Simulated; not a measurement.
**BH₂− (singlet): one geometry, many settings**

Aim: run BH₂− (singlet) at one geometry under a spread of methods and options, and see what each costs and gives.

Computed with an electronic-structure code, Gaussian basis. Level: the settings change from run to run.

27 further runs of the same task are left out: 2 for a known fault of the program, 9 that didn't finish, 16 set aside as unsound or not needed.

## (1) The geometry

The geometry is a PBE0/def2-TZVPD stationary point (not a proven minimum) of the parent state, kept for this charge and spin.

3 atoms, charge -1, spin multiplicity 1.

Atoms are counted from 1 here; the program's logs count them from 0.

Bond lengths: B1–H2 1.209 Å, B1–H3 1.209 Å. Angles: H2–B1–H3 128.9°.

## (2) MRCISD+Q(4,5)/STO-3G

The input, in.yaml:

```yaml
crystal:
  periodic: [false, false, false]
  atoms:
    - {symbol: B, position_ang: [0.000000, -0.081894, 0.000000]}
    - {symbol: H, position_ang: [0.000000, 0.439190, -1.091073]}
    - {symbol: H, position_ang: [0.000000, 0.439190, 1.091073]}
basis:
  gaussian: {orbitals: STO-3G}
total_charge: -1
correlation: {method: fic_mrcisd_q, electrons: all, active_space: {window: {electrons: 4, orbitals: 5}, states: [{multiplicity: 1, weights: [0.5, 1, 1, 1]}, {multiplicity: 3, weights: [1]}]}}
```

Started as:

```sh
> dft run in.yaml --threads 1 --pin off --events-out ev --progress --plain --max-ram 2393MiB
```

Output, shortened:

```text
Functional definition: HF
  name "HF"
  cite "Fock, Z. Phys. 61, 126 (1930) doi:10.1007/BF01340294"
  parent pbe
[...]
92 factors; integrals over basis functions are off by at most 3.6e-8 eV
[...]
mean field -683.44027493 eV, -25.1159668512 hartree, gradient 2.5e-6 eV, S^2 0.000000; 0 other end points of the search recorded, 0 dependent functions left out; unrestricted orbitals would lower it
reference -683.44027493 eV, -25.1159668512 hartree; 4, 4 occupied and 3, 3 virtual orbitals, 92 factors
state -684.39196156 eV, -25.1509406899 hartree
state -683.21097348 eV, -25.1075401782 hartree
state -680.48358334 eV, -25.0073104393 hartree
state -673.52588263 eV, -24.7516196543 hartree
contracted CI cycle   1: correlation 0.00000000 eV, 0.0000000000 hartree, residual 4.77e0 eV
contracted CI cycle   2: correlation -0.46566003 eV, -0.0171126905 hartree, residual 1.29e0 eV
contracted CI cycle   3: correlation -0.48262353 eV, -0.0177360875 hartree, residual 2.81e-1 eV
contracted CI cycle   4: correlation -0.48312537 eV, -0.0177545299 hartree, residual 5.83e-2 eV
contracted CI cycle   5: correlation -0.48315553 eV, -0.0177556383 hartree, residual 1.60e-2 eV
contracted CI cycle   6: correlation -0.48315840 eV, -0.0177557439 hartree, residual 3.49e-3 eV
contracted CI cycle   7: correlation -0.48315852 eV, -0.0177557482 hartree, residual 5.42e-4 eV
[...]
contracted CI cycle   1: correlation 0.00000000 eV, 0.0000000000 hartree, residual 4.53e0 eV
contracted CI cycle   2: correlation -0.50081020 eV, -0.0184044354 hartree, residual 1.19e0 eV
contracted CI cycle   3: correlation -0.52137330 eV, -0.0191601153 hartree, residual 2.96e-1 eV
contracted CI cycle   4: correlation -0.52394644 eV, -0.0192546765 hartree, residual 2.42e-1 eV
contracted CI cycle   5: correlation -0.52494827 eV, -0.0192914930 hartree, residual 1.10e-1 eV
contracted CI cycle   6: correlation -0.52506772 eV, -0.0192958826 hartree, residual 2.78e-2 eV
contracted CI cycle   7: correlation -0.52507429 eV, -0.0192961244 hartree, residual 4.75e-3 eV
contracted CI cycle   8: correlation -0.52507458 eV, -0.0192961350 hartree, residual 1.12e-3 eV
state -673.52588263 eV, -24.7516196543 hartree; corrected -674.06169319 eV, -24.7713103294 hartree
state -685.92104049 eV, -25.2071333039 hartree
contracted CI cycle   1: correlation 0.00000000 eV, 0.0000000000 hartree, residual 4.90e0 eV
contracted CI cycle   2: correlation -0.52702489 eV, -0.0193678074 hartree, residual 1.51e0 eV
contracted CI cycle   3: correlation -0.54782234 eV, -0.0201320996 hartree, residual 2.58e-1 eV
contracted CI cycle   4: correlation -0.54823504 eV, -0.0201472660 hartree, residual 4.43e-2 eV
contracted CI cycle   5: correlation -0.54824872 eV, -0.0201477689 hartree, residual 6.92e-3 eV
contracted CI cycle   6: correlation -0.54824924 eV, -0.0201477881 hartree, residual 1.42e-3 eV
contracted CI cycle   7: correlation -0.54824927 eV, -0.0201477890 hartree, residual 4.05e-4 eV
state -685.92104049 eV, -25.2071333039 hartree; corrected -686.47834752 eV, -25.2276139597 hartree
Total energy: -681.72608932 eV, -25.0529716920 hartree
```

It took 0.48 s on 1 thread of Intel Xeon at 2.60GHz, shared host.

From the report: 52 determinants; active occupations (of the averaged states) 1.94, 0.93, 0.91, 0.21, 0.01.

## (3) NEVPT4(SD)(2,2)/def2-SVP

The input, in.yaml:

```yaml
crystal:
  periodic: [false, false, false]
  atoms:
    - {symbol: B, position_ang: [0.000000, -0.081894, 0.000000]}
    - {symbol: H, position_ang: [0.000000, 0.439190, -1.091073]}
    - {symbol: H, position_ang: [0.000000, 0.439190, 1.091073]}
basis:
  gaussian: {orbitals: def2-SVP}
total_charge: -1
correlation: {method: fic_nevpt4_sd, electrons: outside_noble_gas, active_space: {window: {electrons: 2, orbitals: 2}}}
```

The command is unchanged.

Output:

```text
Functional definition: HF
  name "HF"
  cite "Fock, Z. Phys. 61, 126 (1930) doi:10.1007/BF01340294"
  parent pbe
  exchange = exact_x
  correlation = 0
250 factors; integrals over basis functions are off by at most 9.4e-4 eV
mean field evaluation 1: about -697.4309 eV, gradient 1.2e1 eV
mean field evaluation 2: about -697.4298 eV, gradient 1.2e1 eV
mean field evaluation 4: about -698.1946 eV, gradient 9.5e-1 eV
mean field evaluation 8: about -698.2052 eV, gradient 2.1e-3 eV
mean field -698.20516420 eV, -25.6585665239 hartree, gradient 8.0e-7 eV, S^2 0.000000; 0 other end points of the search recorded, 0 dependent functions left out; unrestricted orbitals would lower it
reference -698.20516420 eV, -25.6585665239 hartree; 4, 4 occupied and 20, 20 virtual orbitals, 250 factors
state -698.61127729 eV, -25.6734909047 hartree
state -698.61127729 eV, -25.6734909047 hartree; corrected -701.42279672 eV, -25.7768123381 hartree
Total energy: -701.42279672 eV, -25.7768123381 hartree
```

It took 0.27 s on 1 thread of Intel Xeon at 2.60GHz, shared host.

From the report: 2 determinants; active occupations 1.86, 0.14.

## (4) CCSD(T) on UHF/cc-pVTZ-DK

The input, in.yaml:

```yaml
crystal:
  periodic: [false, false, false]
  atoms:
    - {symbol: B, position_ang: [0.000000, -0.081894, 0.000000]}
    - {symbol: H, position_ang: [0.000000, 0.439190, -1.091073]}
    - {symbol: H, position_ang: [0.000000, 0.439190, 1.091073]}
basis:
  gaussian: {orbitals: cc-pVTZ-DK}
total_charge: -1
magnetization: {spin_polarized: true, initial_magnetization: 0}
correlation: {method: ccsd_t, electrons: valence}
accuracy: high
```

The command is unchanged.

Output, shortened:

```text
Functional definition: HF
  name "HF"
  cite "Fock, Z. Phys. 61, 126 (1930) doi:10.1007/BF01340294"
  parent pbe
[...]
874 factors; integrals over basis functions are off by at most 2.7e-9 eV
[...]
mean field -700.07069768 eV, -25.7271236148 hartree, gradient 2.5e-8 eV, S^2 0.890098; 12 other end points of the search recorded, 0 dependent functions left out
determinant -700.07069768 eV, -25.7271236148 hartree, with singles and doubles -703.61687993 eV, -25.8574434088 hartree
determinant -699.82638893 eV, -25.7181454340 hartree, with singles and doubles -703.50301712 eV, -25.8532590278 hartree
determinant -700.07069768 eV, -25.7271236148 hartree, with singles and doubles -703.55272706 eV, -25.8550858344 hartree
determinant -699.82638893 eV, -25.7181454340 hartree, with singles and doubles -703.42134519 eV, -25.8502576394 hartree
determinant -699.44156479 eV, -25.7040034074 hartree, with singles and doubles -703.41448785 eV, -25.8500056370 hartree
determinant -697.58233380 eV, -25.6356779290 hartree, with singles and doubles -702.36562635 eV, -25.8114606880 hartree
1 core orbitals not correlated: weight in the atoms' cores, before any rotation towards them, 1.000 or more for the frozen orbitals, at most 0.000 for the correlated occupied ones
reference -700.07069768 eV, -25.7271236148 hartree; 3, 3 occupied and 54, 54 virtual orbitals, 874 factors
second order -2.87342703 eV of doubles, -0.00000000 eV of singles
cycle   1  -3.48202854 eV  change    8.4e-7 eV  update   4.4e-6
[...]
cycle  22  -3.48203298 eV  change  -1.2e-10 eV  update  4.4e-10
perturbative correction -0.13552276 eV, -0.0049803697 hartree
WARN: the results are in doubt because among natural orbitals full CI differs from the method by +0.294 eV
Total energy: -703.68825343 eV, -25.8600663364 hartree
Relativity: scalar
In doubt: among natural orbitals full CI differs from the method by +0.294 eV
```

Run time: 9 s. Hardware: 1 thread of Intel Xeon at 2.60GHz, shared host; peak memory 0.3 GiB.

From the report: ⟨S²⟩ of the determinant 0.890 (pure singlet: 0.00); correlation -3.6176 eV; T1 0.018; largest double amplitude 0.16. The determinant is far from a pure spin state, so its energy mixes those of several spin states (harmless only where they are near-degenerate, as at dissociation). The program marks this result as in doubt; its last lines say why.

## (5) CCSDT on UHF/6-31++G**

Changes to in.yaml since step 4:

```diff
@@ -7,6 +7,5 @@
 basis:
-  gaussian: {orbitals: cc-pVTZ-DK}
+  gaussian: {orbitals: "6-31++G**", point_charges: [{charge: -0.50, position_ang: [3.515, -0.121, -0.193]}]}
 total_charge: -1
 magnetization: {spin_polarized: true, initial_magnetization: 0}
-correlation: {method: ccsd_t, electrons: valence}
-accuracy: high
+correlation: {method: ccsdt, electrons: all}
```

The command is unchanged.

Output, shortened:

```text
Functional definition: HF
  name "HF"
  cite "Fock, Z. Phys. 61, 126 (1930) doi:10.1007/BF01340294"
  parent pbe
[...]
495 factors; integrals over basis functions are off by at most 1.9e-7 eV
[...]
a density is far from that of the atoms, so the factors are made again for it
520 factors; integrals over basis functions are off by at most 1.8e-7 eV
[...]
mean field -698.16967703 eV, -25.6572623944 hartree, gradient 2.2e-6 eV, S^2 0.858958; 21 other end points of the search recorded, 0 dependent functions left out
determinant -698.16967703 eV, -25.6572623944 hartree, with singles and doubles -701.13448854 eV, -25.7662172080 hartree
determinant -697.86513380 eV, -25.6460706370 hartree, with singles and doubles -700.96723242 eV, -25.7600706590 hartree
determinant -696.92658487 eV, -25.6115796002 hartree, with singles and doubles -699.45066620 eV, -25.7043378781 hartree
[...]
determinant -698.16967703 eV, -25.6572623944 hartree, with singles and doubles -701.15117526 eV, -25.7668304335 hartree
determinant -697.86513380 eV, -25.6460706370 hartree, with singles and doubles -701.11449428 eV, -25.7654824322 hartree
determinant -697.75767443 eV, -25.6421215780 hartree, with singles and doubles -701.09697529 eV, -25.7648386212 hartree
determinant -697.75767443 eV, -25.6421215780 hartree, with singles and doubles -701.09856506 eV, -25.7648970442 hartree
determinant -695.64690309 eV, -25.5645521621 hartree, with singles and doubles -699.10549292 eV, -25.6916529940 hartree
reference -698.16967703 eV, -25.6572623944 hartree; 4, 4 occupied and 27, 27 virtual orbitals, 520 factors
second order -2.29118486 eV of doubles, -0.00000000 eV of singles
cycle   1  -2.66605259 eV  change   -3.7e-1 eV  update   7.1e-2
[...]
cycle  36  -3.14713864 eV  change   -1.7e-7 eV  update   7.3e-8
WARN: the results are in doubt because among natural orbitals full CI differs from the method by +0.169 eV
Total energy: -701.31681567 eV, -25.7729176061 hartree
In doubt: among natural orbitals full CI differs from the method by +0.169 eV
```

Run time: 18 s. Hardware: 1 thread of Intel Xeon at 2.60GHz, shared host.

From the report: ⟨S²⟩ of the determinant 0.859 (pure singlet: 0.00); correlation -3.1471 eV; T1 0.154; largest double amplitude 0.48. The determinant is far from a pure spin state, so its energy mixes those of several spin states (harmless only where they are near-degenerate, as at dissociation). Mind the lines of doubt at the end of the log.

## (6) CCSDT(Q) on UHF/6-31++G**

The input, in.yaml:

```yaml
crystal:
  periodic: [false, false, false]
  atoms:
    - {symbol: B, position_ang: [0.000000, -0.081894, 0.000000]}
    - {symbol: H, position_ang: [0.000000, 0.439190, -1.091073]}
    - {symbol: H, position_ang: [0.000000, 0.439190, 1.091073]}
basis:
  gaussian: {orbitals: "6-31++G**"}
total_charge: -1
magnetization: {spin_polarized: true, initial_magnetization: 0}
correlation: {method: ccsdt_q, electrons: all, diis_vectors: 2}
scf: {lower_state_search: full}
```

Same command.

Output, shortened:

```text
Functional definition: HF
  name "HF"
  cite "Fock, Z. Phys. 61, 126 (1930) doi:10.1007/BF01340294"
  parent pbe
[...]
495 factors; integrals over basis functions are off by at most 1.9e-7 eV
[...]
mean field -699.88796175 eV, -25.7204081931 hartree, gradient 3.8e-6 eV, S^2 0.860895; 31 other end points of the search recorded, 0 dependent functions left out
determinant -699.88796175 eV, -25.7204081931 hartree, with singles and doubles -702.95139060 eV, -25.8329871271 hartree
determinant -699.77020559 eV, -25.7160807341 hartree, with singles and doubles -702.81119229 eV, -25.8278349340 hartree
determinant -698.59601836 eV, -25.6729301495 hartree, with singles and doubles -701.19217260 eV, -25.7683370579 hartree
determinant -698.43081228 eV, -25.6668589379 hartree, with singles and doubles -700.96317694 eV, -25.7599216226 hartree
[...]
determinant -699.44370175 eV, -25.7040819392 hartree, with singles and doubles -702.77628081 eV, -25.8265519607 hartree
determinant -697.79370920 eV, -25.6434458317 hartree, with singles and doubles -701.06828298 eV, -25.7637841984 hartree
reference -699.88796175 eV, -25.7204081931 hartree; 4, 4 occupied and 27, 27 virtual orbitals, 495 factors
second order -2.48090422 eV of doubles, -0.00000000 eV of singles
cycle   1  -2.86316255 eV  change   -3.8e-1 eV  update   5.9e-2
[...]
perturbative correction -0.01048823 eV, -0.0003854355 hartree
the amplitudes ended above the screening CCSD energy; trying again from the screening CCSD amplitudes
[...]
cycle   9  -3.34341109 eV  change    5.7e-7 eV  update   3.5e-7
perturbative correction -0.03861162 eV, -0.0014189507 hartree
another start ended 0.334 eV higher
WARN: the results are in doubt because among natural orbitals full CI differs from the method by +0.464 eV
Total energy: -703.26998445 eV, -25.8446952351 hartree
In doubt: among natural orbitals full CI differs from the method by +0.464 eV
```

Run time: 53 s. Hardware: 1 thread of Intel Xeon at 2.60GHz, shared host; peak memory 0.27 GiB.

From the report: ⟨S²⟩ of the determinant 0.861 (pure singlet: 0.00); correlation -3.3820 eV; T1 0.136; largest double amplitude 0.51. The determinant is far from a pure spin state, so its energy mixes those of several spin states (harmless only where they are near-degenerate, as at dissociation). The program marks this result as in doubt; its last lines say why.

## (7) The runs in one table

 † marks a result that the program doubts.

| level | correlated | functions | energy (eV) | time |
| --- | --- | --- | --- | --- |
| MRCISD+Q(4,5)/STO-3G (mean of several states) | all | 7 | -681.7261 | 0.48 s |
| NEVPT4(SD)(2,2)/def2-SVP | outside noble gas | 24 | -701.4228 | 0.27 s |
| CCSD(T) on UHF/cc-pVTZ-DK † | valence | 58 | -703.6883 | 9 s |
| CCSDT on UHF/6-31++G** (beside a point charge) † | all | 31 | -701.3168 | 18 s |
| CCSDT(Q) on UHF/6-31++G** † | all | 31 | -703.2700 | 53 s |

## (8) Results

| quantity | value |
| --- | --- |
| runs | 5 |
| quickest | NEVPT4(SD)(2,2)/def2-SVP, 0.27 s |
| slowest | CCSDT(Q) on UHF/6-31++G** †, 53 s |

In words: Total energies in different bases, with other cores or another treatment of relativity can't be set against each other. CCSDT(Q) on UHF/6-31++G** † took 196 times as long as NEVPT4(SD)(2,2)/def2-SVP; the jobs differ in more than the method.
